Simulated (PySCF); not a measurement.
# CH3NO: core binding energies at several levels of theory, part 2 of 3

PySCF 2.14.0. Atoms count from 0. Earlier steps stand in the parts before.

### 8 X-ray photoelectron lines: TPSS, X2C

The job: settings as JSON, then the geometry in Å.

```
{"job": {"kind": "xps", "xc": "TPSS"}, "charge": 0, "multiplicity": 1}
N     -0.674484    -0.063787     0.119381
C      0.650285     0.043531    -0.139906
O      1.380144    -0.872506    -0.428895
H     -1.109313    -0.977703     0.085922
H     -1.229557     0.739136     0.377791
H      1.008082     1.100639    -0.058500
```

Level: delta-SCF UKS TPSS, pcX-2 on the ionised atom, pcseg-1 elsewhere, spin-free X2C.

Standard output:

```text
ground state, core basis on atom 0 (N), 88 functions
  cycle   1  E = -169.87233176  |g| = 8.29e-01
  cycle   2  E = -168.33947601  |g| = 2.59e+00
  cycle   3  E = -169.98548897  |g| = 3.47e-01
  cycle   4  E = -170.00173105  |g| = 2.34e-01
  cycle   5  E = -170.01263094  |g| = 2.29e-02
  cycle   6  E = -170.01275472  |g| = 7.83e-03
  cycle   7  E = -170.01277043  |g| = 1.85e-03
  cycle   8  E = -170.01277178  |g| = 2.85e-04
  E(ground) = -170.01283031 Eh
hole in N 1s of atom 0
  cycle   1  E = -154.39734688  |g| = 1.88e+00
  cycle   2  E = -153.22659231  |g| = 2.46e+00
  cycle   3  E = -154.72065352  |g| = 9.39e-01
  cycle   4  E = -154.89496661  |g| = 6.82e-01
  cycle   5  E = -155.07606493  |g| = 6.25e-02
  cycle   6  E = -155.07744289  |g| = 2.11e-02
  cycle   7  E = -155.07762709  |g| = 6.17e-03
  cycle   8  E = -155.07764519  |g| = 6.92e-04
  cycle   9  E = -155.07764534  |g| = 2.15e-04
  E(ion) = -155.07771306 Eh   <S^2> = 0.7590   hole on atom = 1.000   binding energy = 406.405 eV
ground state, core basis on atom 1 (C), 88 functions
  cycle   1  E = -170.00545960  |g| = 4.33e-01
  cycle   2  E = -170.00517111  |g| = 4.85e-02
  cycle   3  E = -170.00407763  |g| = 8.76e-02
  cycle   4  E = -170.00561793  |g| = 1.17e-02
  cycle   5  E = -170.00564431  |g| = 2.84e-03
  cycle   6  E = -170.00564623  |g| = 2.17e-04
  E(ground) = -170.00569829 Eh
hole in C 1s of atom 1
  cycle   1  E = -158.67152197  |g| = 1.51e+00
  cycle   2  E = -157.68773341  |g| = 2.11e+00
  cycle   3  E = -159.08183496  |g| = 5.38e-01
  cycle   4  E = -159.10935379  |g| = 4.39e-01
  cycle   5  E = -159.12785327  |g| = 4.09e-01
  cycle   6  E = -159.20062578  |g| = 2.92e-02
  cycle   7  E = -159.20101433  |g| = 4.73e-03
  cycle   8  E = -159.20102858  |g| = 1.12e-03
  cycle   9  E = -159.20103120  |g| = 7.85e-04
  cycle  10  E = -159.20103161  |g| = 1.78e-04
  E(ion) = -159.20103889 Eh   <S^2> = 0.7658   hole on atom = 1.000   binding energy = 294.010 eV
ground state, core basis on atom 2 (O), 88 functions
  cycle   1  E = -170.02842487  |g| = 6.99e-01
  cycle   2  E = -170.02612832  |g| = 1.18e-01
  cycle   3  E = -170.00873488  |g| = 3.25e-01
  cycle   4  E = -170.02871966  |g| = 1.12e-02
  cycle   5  E = -170.02874535  |g| = 2.68e-03
  cycle   6  E = -170.02874576  |g| = 6.52e-04
  cycle   7  E = -170.02874638  |g| = 1.93e-04
  E(ground) = -170.02867696 Eh
hole in O 1s of atom 2
  cycle   1  E = -149.46355191  |g| = 2.24e+00
  cycle   2  E = -148.64401467  |g| = 2.44e+00
  cycle   3  E = -150.04501753  |g| = 7.40e-01
  cycle   4  E = -150.08245287  |g| = 6.39e-01
  cycle   5  E = -150.27509399  |g| = 1.02e-01
  cycle   6  E = -150.27937616  |g| = 3.94e-02
  cycle   7  E = -150.28005998  |g| = 3.19e-03
  cycle   8  E = -150.28006511  |g| = 4.51e-04
  E(ion) = -150.27997913 Eh   <S^2> = 0.7583   hole on atom = 1.000   binding energy = 537.389 eV
```

It took 9.8 s on 1 thread of Arm Neoverse N1, shared host; peak memory 0.34 GiB.

Binding energies by hole, beside the orbital energy of the ground state; the difference holds orbital relaxation and, for a density functional, its self-interaction error:

```tsv
hole	stands for	environment	ΔSCF (eV)	−ε (eV)	⟨S²⟩	measured (eV)
N1s on N0	N0	amide-type nitrogen	406.41	384.8	0.759	406.39
C1s on C1	C1	amide carbonyl carbon	294.01	274.4	0.766	294.50
O1s on O2	O2	amide-type carbonyl oxygen	537.39	513.3	0.758	537.74
```

Measured: gas; Reference energies for non-relativistic core ionization potentials, arXiv:2604.05920; gas; Qian, Crumlin, Prendergast, Phys. Chem. Chem. Phys. 2022, 24, 2243.

### 9 Core holes by ΔSCF: HF, X2C

Settings changed since step 8:

```diff
@@ -1,2 +1,2 @@
-{"job": {"kind": "xps", "xc": "TPSS"}, "charge": 0, "multiplicity": 1}
+{"job": {"kind": "xps", "xc": "HF"}, "charge": 0, "multiplicity": 1}
 N     -0.674484    -0.063787     0.119381
```

Level: delta-SCF UKS HF, pcX-2 on the ionised atom, pcseg-1 elsewhere, spin-free X2C.

Standard output:

```text
ground state, core basis on atom 0 (N), 88 functions
  cycle   1  E = -168.90335960  |g| = 7.06e-01
  cycle   2  E = -168.95890529  |g| = 5.73e-01
  cycle   3  E = -169.01867491  |g| = 5.25e-02
  cycle   4  E = -169.01997352  |g| = 1.92e-02
  cycle   5  E = -169.02016643  |g| = 7.73e-03
  cycle   6  E = -169.02021514  |g| = 3.72e-03
  cycle   7  E = -169.02022458  |g| = 1.13e-03
  cycle   8  E = -169.02022524  |g| = 3.09e-04
  E(ground) = -169.02022524 Eh
hole in N 1s of atom 0
  cycle   1  E = -153.41576821  |g| = 1.84e+00
  cycle   2  E = -153.82431608  |g| = 9.99e-01
  cycle   3  E = -154.08226436  |g| = 1.45e-01
  cycle   4  E = -154.08850231  |g| = 6.99e-02
  cycle   5  E = -154.09036906  |g| = 1.67e-02
  cycle   6  E = -154.09076470  |g| = 7.35e-03
  cycle   7  E = -154.09085478  |g| = 2.74e-03
  cycle   8  E = -154.09087103  |g| = 1.82e-03
  cycle   9  E = -154.09088161  |g| = 1.63e-03
  cycle  10  E = -154.09089513  |g| = 1.53e-03
  cycle  11  E = -154.09094014  |g| = 1.22e-03
  cycle  12  E = -154.09098875  |g| = 8.14e-04
  cycle  13  E = -154.09099573  |g| = 2.55e-04
  E(ion) = -154.09099573 Eh   <S^2> = 0.7899   hole on atom = 1.000   binding energy = 406.245 eV
ground state, core basis on atom 1 (C), 88 functions
  cycle   1  E = -169.01416221  |g| = 3.39e-02
  cycle   2  E = -169.01431913  |g| = 8.89e-03
  cycle   3  E = -169.01433445  |g| = 3.68e-03
  cycle   4  E = -169.01433752  |g| = 6.68e-04
  cycle   5  E = -169.01433775  |g| = 3.08e-04
  E(ground) = -169.01433775 Eh
hole in C 1s of atom 1
  cycle   1  E = -157.65491097  |g| = 1.48e+00
  cycle   2  E = -157.93148671  |g| = 8.64e-01
  cycle   3  E = -158.15203117  |g| = 2.04e-01
  cycle   4  E = -158.16616318  |g| = 6.88e-02
  cycle   5  E = -158.16837861  |g| = 2.50e-02
  cycle   6  E = -158.16942934  |g| = 2.22e-02
  cycle   7  E = -158.17083712  |g| = 2.12e-02
  cycle   8  E = -158.17094950  |g| = 2.13e-02
  cycle   9  E = -158.16774135  |g| = 1.30e-02
  cycle  10  E = -158.16760880  |g| = 7.48e-03
  cycle  11  E = -158.16767006  |g| = 4.55e-03
  cycle  12  E = -158.16775976  |g| = 2.27e-03
  cycle  13  E = -158.16777176  |g| = 1.24e-03
  cycle  14  E = -158.16777346  |g| = 3.45e-04
  E(ion) = -158.16777346 Eh   <S^2> = 0.8264   hole on atom = 1.000   binding energy = 295.150 eV
ground state, core basis on atom 2 (O), 88 functions
  cycle   1  E = -169.03764274  |g| = 3.48e-02
  cycle   2  E = -169.03771952  |g| = 1.26e-02
  cycle   3  E = -169.03773990  |g| = 6.36e-03
  cycle   4  E = -169.03774673  |g| = 4.29e-04
  E(ground) = -169.03774673 Eh
hole in O 1s of atom 2
  cycle   1  E = -148.49583008  |g| = 2.20e+00
  cycle   2  E = -149.00499561  |g| = 1.19e+00
  cycle   3  E = -149.30674155  |g| = 1.16e-01
  cycle   4  E = -149.31143950  |g| = 3.44e-02
  cycle   5  E = -149.31208315  |g| = 1.55e-02
  cycle   6  E = -149.31235204  |g| = 6.45e-03
  cycle   7  E = -149.31239626  |g| = 2.65e-03
  cycle   8  E = -149.31241249  |g| = 1.68e-03
  cycle   9  E = -149.31242358  |g| = 1.18e-03
  cycle  10  E = -149.31243243  |g| = 7.98e-04
  cycle  11  E = -149.31243867  |g| = 2.39e-04
  E(ion) = -149.31243867 Eh   <S^2> = 0.7728   hole on atom = 1.000   binding energy = 536.753 eV
```

It took 3.9 s on 1 thread of Arm Neoverse N1, shared host; peak memory 0.34 GiB.

The holes in one table. −ε is the ground-state orbital energy:

```tsv
hole	stands for	environment	ΔSCF (eV)	−ε (eV)	⟨S²⟩	measured (eV)
N1s on N0	N0	amide-type nitrogen	406.25	424.6	0.790	406.39
C1s on C1	C1	amide carbonyl carbon	295.15	309.1	0.826	294.50
O1s on O2	O2	amide-type carbonyl oxygen	536.75	559.0	0.773	537.74
```

Measured: gas; Reference energies for non-relativistic core ionization potentials, arXiv:2604.05920; gas; Qian, Crumlin, Prendergast, Phys. Chem. Chem. Phys. 2022, 24, 2243.

### 10 Core-electron binding energies: CAM-B3LYP, X2C

Settings changed since step 9:

```diff
@@ -1,2 +1,2 @@
-{"job": {"kind": "xps", "xc": "HF"}, "charge": 0, "multiplicity": 1}
+{"job": {"kind": "xps", "xc": "CAM-B3LYP"}, "charge": 0, "multiplicity": 1}
 N     -0.674484    -0.063787     0.119381
```

Method: delta-SCF UKS CAM-B3LYP, pcX-2 on the ionised atom, pcseg-1 elsewhere, spin-free X2C.

Standard output:

```text
ground state, core basis on atom 0 (N), 88 functions
  cycle   1  E = -169.78690114  |g| = 7.99e-01
  cycle   2  E = -169.53305927  |g| = 1.43e+00
  cycle   3  E = -169.91969964  |g| = 1.02e-01
  cycle   4  E = -169.92115485  |g| = 5.91e-02
  cycle   5  E = -169.92180852  |g| = 6.28e-03
  cycle   6  E = -169.92182229  |g| = 2.66e-03
  cycle   7  E = -169.92182502  |g| = 8.02e-04
  cycle   8  E = -169.92182437  |g| = 1.28e-04
  E(ground) = -169.92182486 Eh
hole in N 1s of atom 0
  cycle   1  E = -154.31047952  |g| = 1.87e+00
  cycle   2  E = -154.10999365  |g| = 1.77e+00
  cycle   3  E = -154.92159557  |g| = 4.23e-01
  cycle   4  E = -154.95192800  |g| = 3.02e-01
  cycle   5  E = -154.98441435  |g| = 1.85e-02
  cycle   6  E = -154.98456861  |g| = 5.01e-03
  cycle   7  E = -154.98458526  |g| = 1.72e-03
  cycle   8  E = -154.98458876  |g| = 4.45e-04
  E(ion) = -154.98458624 Eh   <S^2> = 0.7586   hole on atom = 1.000   binding energy = 406.463 eV
ground state, core basis on atom 1 (C), 88 functions
  cycle   1  E = -169.91510081  |g| = 4.93e-02
  cycle   2  E = -169.91515638  |g| = 2.12e-02
  cycle   3  E = -169.91519505  |g| = 1.61e-02
  cycle   4  E = -169.91523937  |g| = 4.04e-03
  cycle   5  E = -169.91524264  |g| = 4.65e-04
  E(ground) = -169.91523717 Eh
hole in C 1s of atom 1
  cycle   1  E = -158.57075803  |g| = 1.50e+00
  cycle   2  E = -158.33655060  |g| = 1.55e+00
  cycle   3  E = -159.03762027  |g| = 3.90e-01
  cycle   4  E = -159.07429177  |g| = 2.09e-01
  cycle   5  E = -159.08864069  |g| = 7.07e-02
  cycle   6  E = -159.09072919  |g| = 1.07e-02
  cycle   7  E = -159.09081864  |g| = 3.83e-03
  cycle   8  E = -159.09086647  |g| = 2.04e-03
  cycle   9  E = -159.09089210  |g| = 1.47e-03
  cycle  10  E = -159.09091363  |g| = 1.15e-03
  cycle  11  E = -159.09093633  |g| = 7.25e-04
  cycle  12  E = -159.09094585  |g| = 1.99e-04
  E(ion) = -159.09092194 Eh   <S^2> = 0.7743   hole on atom = 1.000   binding energy = 294.545 eV
ground state, core basis on atom 2 (O), 88 functions
  cycle   1  E = -169.93827603  |g| = 7.30e-02
  cycle   2  E = -169.93813124  |g| = 4.04e-02
  cycle   3  E = -169.93818928  |g| = 3.57e-02
  cycle   4  E = -169.93839968  |g| = 7.59e-04
  cycle   5  E = -169.93839941  |g| = 3.59e-04
  E(ground) = -169.93839266 Eh
hole in O 1s of atom 2
  cycle   1  E = -149.37658071  |g| = 2.23e+00
  cycle   2  E = -149.27976689  |g| = 1.96e+00
  cycle   3  E = -150.15207106  |g| = 3.30e-01
  cycle   4  E = -150.17321974  |g| = 1.95e-01
  cycle   5  E = -150.18885047  |g| = 2.61e-02
  cycle   6  E = -150.18909812  |g| = 6.33e-03
  cycle   7  E = -150.18912387  |g| = 1.37e-03
  cycle   8  E = -150.18912671  |g| = 5.00e-04
  cycle   9  E = -150.18912750  |g| = 2.63e-04
  E(ion) = -150.18911970 Eh   <S^2> = 0.7583   hole on atom = 1.000   binding energy = 537.405 eV
```

Run time: 11 s. Hardware: 1 thread of Arm Neoverse N1, shared host; peak memory 0.38 GiB.

Binding energies by hole, beside the orbital energy of the ground state; the difference holds orbital relaxation and, for a density functional, its self-interaction error:

```tsv
hole	stands for	environment	ΔSCF (eV)	−ε (eV)	⟨S²⟩	measured (eV)
N1s on N0	N0	amide-type nitrogen	406.46	392.7	0.759	406.39
C1s on C1	C1	amide carbonyl carbon	294.54	281.8	0.774	294.50
O1s on O2	O2	amide-type carbonyl oxygen	537.41	522.0	0.758	537.74
```

Measured: gas; Reference energies for non-relativistic core ionization potentials, arXiv:2604.05920; gas; Qian, Crumlin, Prendergast, Phys. Chem. Chem. Phys. 2022, 24, 2243.

### 11 Core-electron binding energies: SCAN, X2C

Settings changed since step 10:

```diff
@@ -1,2 +1,2 @@
-{"job": {"kind": "xps", "xc": "CAM-B3LYP"}, "charge": 0, "multiplicity": 1}
+{"job": {"kind": "xps", "basis": "pcX-1"}, "charge": 0, "multiplicity": 1}
 N     -0.674484    -0.063787     0.119381
```

Level: delta-SCF UKS SCAN, pcX-1 on the ionised atom, pcseg-1 elsewhere, spin-free X2C.

Standard output:

```text
ground state, core basis on atom 0 (N), 67 functions
  cycle   1  E = -169.76667101  |g| = 7.48e-01
  cycle   2  E = -168.93645975  |g| = 2.05e+00
  cycle   3  E = -169.87168360  |g| = 2.39e-01
  cycle   4  E = -169.88054110  |g| = 1.32e-01
  cycle   5  E = -169.88388224  |g| = 2.33e-02
  cycle   6  E = -169.88401186  |g| = 6.87e-03
  cycle   7  E = -169.88402327  |g| = 8.94e-04
  cycle   8  E = -169.88402281  |g| = 1.30e-04
  E(ground) = -169.89031548 Eh
hole in N 1s of atom 0
  cycle   1  E = -154.27067078  |g| = 1.85e+00
  cycle   2  E = -153.40262573  |g| = 2.21e+00
  cycle   3  E = -154.64255543  |g| = 8.65e-01
  cycle   4  E = -154.82292772  |g| = 5.58e-01
  cycle   5  E = -154.94291986  |g| = 5.35e-02
  cycle   6  E = -154.94393419  |g| = 1.47e-02
  cycle   7  E = -154.94403428  |g| = 4.05e-03
  cycle   8  E = -154.94404248  |g| = 9.95e-04
  cycle   9  E = -154.94404402  |g| = 3.50e-04
  E(ion) = -154.94928624 Eh   <S^2> = 0.7638   hole on atom = 1.000   binding energy = 406.566 eV
ground state, core basis on atom 1 (C), 67 functions
  cycle   1  E = -169.88110570  |g| = 4.52e-02
  cycle   2  E = -169.88049671  |g| = 6.74e-02
  cycle   3  E = -169.88150328  |g| = 5.12e-03
  cycle   4  E = -169.88150245  |g| = 5.49e-03
  cycle   5  E = -169.88150808  |g| = 1.92e-03
  cycle   6  E = -169.88151005  |g| = 1.17e-04
  E(ground) = -169.88979861 Eh
hole in C 1s of atom 1
  cycle   1  E = -158.53759139  |g| = 1.49e+00
  cycle   2  E = -157.77755584  |g| = 1.92e+00
  cycle   3  E = -158.95544195  |g| = 5.27e-01
  cycle   4  E = -159.04529200  |g| = 2.13e-01
  cycle   5  E = -159.06213519  |g| = 5.87e-02
  cycle   6  E = -159.05946857  |g| = 9.78e-02
  cycle   7  E = -159.06380518  |g| = 4.35e-03
  cycle   8  E = -159.06382398  |g| = 1.49e-03
  cycle   9  E = -159.06382900  |g| = 8.91e-04
  cycle  10  E = -159.06383082  |g| = 3.63e-04
  E(ion) = -159.07094087 Eh   <S^2> = 0.7756   hole on atom = 1.000   binding energy = 294.396 eV
ground state, core basis on atom 2 (O), 67 functions
  cycle   1  E = -169.88445997  |g| = 4.61e-02
  cycle   2  E = -169.88395661  |g| = 6.45e-02
  cycle   3  E = -169.88475470  |g| = 2.32e-02
  cycle   4  E = -169.88484285  |g| = 7.24e-03
  cycle   5  E = -169.88485410  |g| = 2.44e-03
  cycle   6  E = -169.88485469  |g| = 1.19e-04
  E(ground) = -169.89032146 Eh
hole in O 1s of atom 2
  cycle   1  E = -149.32331876  |g| = 2.21e+00
  cycle   2  E = -148.75330610  |g| = 2.21e+00
  cycle   3  E = -149.92778078  |g| = 6.86e-01
  cycle   4  E = -149.99553806  |g| = 5.17e-01
  cycle   5  E = -150.12363733  |g| = 8.75e-02
  cycle   6  E = -150.12681521  |g| = 3.16e-02
  cycle   7  E = -150.12727702  |g| = 3.81e-03
  cycle   8  E = -150.12728753  |g| = 1.41e-03
  cycle   9  E = -150.12729048  |g| = 7.22e-04
  cycle  10  E = -150.12729264  |g| = 3.71e-04
  E(ion) = -150.13576582 Eh   <S^2> = 0.7650   hole on atom = 1.000   binding energy = 537.549 eV
```

Run time: 7.2 s. Hardware: 1 thread of Arm Neoverse N1, shared host; peak memory 0.38 GiB.

Binding energies by hole, beside the orbital energy of the ground state; the difference holds orbital relaxation and, for a density functional, its self-interaction error:

```tsv
hole	stands for	environment	ΔSCF (eV)	−ε (eV)	⟨S²⟩	measured (eV)
N1s on N0	N0	amide-type nitrogen	406.57	386.7	0.764	406.39
C1s on C1	C1	amide carbonyl carbon	294.40	276.3	0.776	294.50
O1s on O2	O2	amide-type carbonyl oxygen	537.55	515.5	0.765	537.74
```

Measured: gas; Reference energies for non-relativistic core ionization potentials, arXiv:2604.05920; gas; Qian, Crumlin, Prendergast, Phys. Chem. Chem. Phys. 2022, 24, 2243.

### 12 Core holes by ΔSCF: SCAN, X2C

Settings changed since step 11:

```diff
@@ -1,2 +1,2 @@
-{"job": {"kind": "xps", "basis": "pcX-1"}, "charge": 0, "multiplicity": 1}
+{"job": {"kind": "xps", "basis": "cc-pCVTZ"}, "charge": 0, "multiplicity": 1}
 N     -0.674484    -0.063787     0.119381
```

With the program's defaults for keys left out, this is: delta-SCF UKS SCAN, cc-pCVTZ on the ionised atom, pcseg-1 elsewhere, spin-free X2C.

Standard output:

```text
ground state, core basis on atom 0 (N), 86 functions
  cycle   1  E = -169.79615101  |g| = 7.50e-01
  cycle   2  E = -168.93835113  |g| = 2.07e+00
  cycle   3  E = -169.89994314  |g| = 2.57e-01
  cycle   4  E = -169.91021925  |g| = 1.40e-01
  cycle   5  E = -169.91403711  |g| = 2.27e-02
  cycle   6  E = -169.91415731  |g| = 7.28e-03
  cycle   7  E = -169.91417046  |g| = 1.10e-03
  cycle   8  E = -169.91417075  |g| = 1.78e-04
  E(ground) = -169.92073010 Eh
hole in N 1s of atom 0
  cycle   1  E = -154.29577516  |g| = 1.85e+00
  cycle   2  E = -153.40437311  |g| = 2.23e+00
  cycle   3  E = -154.66983871  |g| = 8.66e-01
  cycle   4  E = -154.84532130  |g| = 5.72e-01
  cycle   5  E = -154.97175798  |g| = 5.48e-02
  cycle   6  E = -154.97280843  |g| = 1.50e-02
  cycle   7  E = -154.97291176  |g| = 4.44e-03
  cycle   8  E = -154.97292242  |g| = 1.15e-03
  cycle   9  E = -154.97292321  |g| = 3.90e-04
  E(ion) = -154.97841195 Eh   <S^2> = 0.7643   hole on atom = 1.000   binding energy = 406.601 eV
ground state, core basis on atom 1 (C), 86 functions
  cycle   1  E = -169.90703213  |g| = 1.64e-02
  cycle   2  E = -169.90703367  |g| = 1.37e-02
  cycle   3  E = -169.90706242  |g| = 7.34e-03
  cycle   4  E = -169.90707198  |g| = 3.56e-03
  cycle   5  E = -169.90707352  |g| = 8.52e-04
  cycle   6  E = -169.90707362  |g| = 2.24e-04
  E(ground) = -169.91545934 Eh
hole in C 1s of atom 1
  cycle   1  E = -158.56295855  |g| = 1.49e+00
  cycle   2  E = -157.77184421  |g| = 1.95e+00
  cycle   3  E = -158.98237805  |g| = 5.27e-01
  cycle   4  E = -159.07178492  |g| = 2.15e-01
  cycle   5  E = -159.09027437  |g| = 3.92e-02
  cycle   6  E = -159.09048316  |g| = 2.98e-02
  cycle   7  E = -159.09079164  |g| = 1.61e-02
  cycle   8  E = -159.09091778  |g| = 1.73e-03
  cycle   9  E = -159.09092314  |g| = 1.02e-03
  cycle  10  E = -159.09092522  |g| = 4.21e-04
  E(ion) = -159.09811315 Eh   <S^2> = 0.7766   hole on atom = 1.000   binding energy = 294.355 eV
ground state, core basis on atom 2 (O), 86 functions
  cycle   1  E = -169.92719321  |g| = 3.89e-02
  cycle   2  E = -169.92595615  |g| = 8.72e-02
  cycle   3  E = -169.92742454  |g| = 1.14e-02
  cycle   4  E = -169.92744704  |g| = 3.50e-03
  cycle   5  E = -169.92745055  |g| = 9.37e-04
  cycle   6  E = -169.92745120  |g| = 2.04e-04
  E(ground) = -169.93302969 Eh
hole in O 1s of atom 2
  cycle   1  E = -149.35818813  |g| = 2.21e+00
  cycle   2  E = -148.77086927  |g| = 2.23e+00
  cycle   3  E = -149.97061416  |g| = 6.84e-01
  cycle   4  E = -150.02873343  |g| = 5.33e-01
  cycle   5  E = -150.16497085  |g| = 9.09e-02
  cycle   6  E = -150.16837369  |g| = 3.22e-02
  cycle   7  E = -150.16884528  |g| = 4.01e-03
  cycle   8  E = -150.16885720  |g| = 1.49e-03
  cycle   9  E = -150.16886021  |g| = 7.88e-04
  cycle  10  E = -150.16886246  |g| = 4.03e-04
  E(ion) = -150.17696077 Eh   <S^2> = 0.7658   hole on atom = 1.000   binding energy = 537.590 eV
```

Wall time 9 s (1 thread of Arm Neoverse N1, shared host); peak memory 0.38 GiB.

The holes in one table. −ε is the ground-state orbital energy:

```tsv
hole	stands for	environment	ΔSCF (eV)	−ε (eV)	⟨S²⟩	measured (eV)
N1s on N0	N0	amide-type nitrogen	406.60	386.8	0.764	406.39
C1s on C1	C1	amide carbonyl carbon	294.35	276.3	0.777	294.50
O1s on O2	O2	amide-type carbonyl oxygen	537.59	515.7	0.766	537.74
```

Measured: gas; Reference energies for non-relativistic core ionization potentials, arXiv:2604.05920; gas; Qian, Crumlin, Prendergast, Phys. Chem. Chem. Phys. 2022, 24, 2243.

[end of part 2 of 3]
